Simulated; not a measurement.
Rock-salt BaSe, treated with Hartree–Fock (plane waves, PAW).

Run with plane-wave cutoff 460 eV, 8×8×8 k mesh, Fermi–Dirac smearing 0.01 eV, scalar-relativistic PAW data made under PBE.

Results at a series of volumes:

| V (Å³/atom) | E − E_lowest (meV/atom) |
|---|---|
| 38.644 | 11.25 |
| 39.779 | 2.02 |
| 40.678 | 0.00 |
| 41.695 | 2.63 |
| 42.712 | 9.84 |

**Question.** What bulk modulus B0 and pressure derivative B′ does a third-order Birch–Murnaghan fit give?

**Answer.** V0 = 40.654 Å³/atom, B0 = 33.1 GPa, B′ = 4.4 (fit to the energies at full precision).

Measured, for comparison: equilibrium volume per atom 35.85 Å³/atom (room temperature, no zero-point or thermal correction; as tabulated in Lucero et al. (2012), arXiv:1111.4515). Computed (rounded) less measured: equilibrium volume per atom +13.4 %.

Note: the cell is over a tenth larger than the published one (another phase or state, or a fault of the published cell, is possible).

Spin–orbit coupling is not included.

Static lattice: no zero-point or thermal effects.
